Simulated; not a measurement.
For rock-salt ScN, PBEsol (PAW) gives:

| Quantity | Result |
|---|---|
| lattice constant a | 4.466 Å |
| bulk modulus B0 | 213 GPa |
| cohesive energy | 7.06 eV/atom |
| band gap at the measured cell | 0.00 eV |

Q: What does r²SCAN (plane waves, PAW) give for the same quantities?

A: 
- lattice constant a: 4.498 Å (rises by 0.7 %)
- bulk modulus: 213 GPa (hardly moves)
- cohesive energy: 6.59 eV/atom (falls by 0.47 eV/atom)
- band gap at the measured cell: 0.33 eV (rises by 0.33 eV)

For comparison: lattice constant a 4.501 Å (measured, room temperature, no zero-point or thermal correction, sources range from 4.500 to 4.520; as tabulated in Ekuma et al. (2012), arXiv:1206.4277); band gap 0.9 ± 0.1 eV (measured, temperature not stated, no zero-point or thermal correction, indirect Γ-X, sources range from 0.90 to 1.30; as tabulated in Qteish et al. (2006), arXiv:cond-mat/0611435).

Changes are worked out from the printed values.

Unless a cell is named, each level is at its own relaxed cell (PBEsol 11.13, r²SCAN 11.38 Å³/atom).

A gap of zero means that the bands touch or overlap. Density-functional gaps are differences of (generalised) Kohn–Sham levels.

The program's density-functional and Hartree–Fock values are scalar-relativistic unless marked +SOC, with PAW data made under PBE.
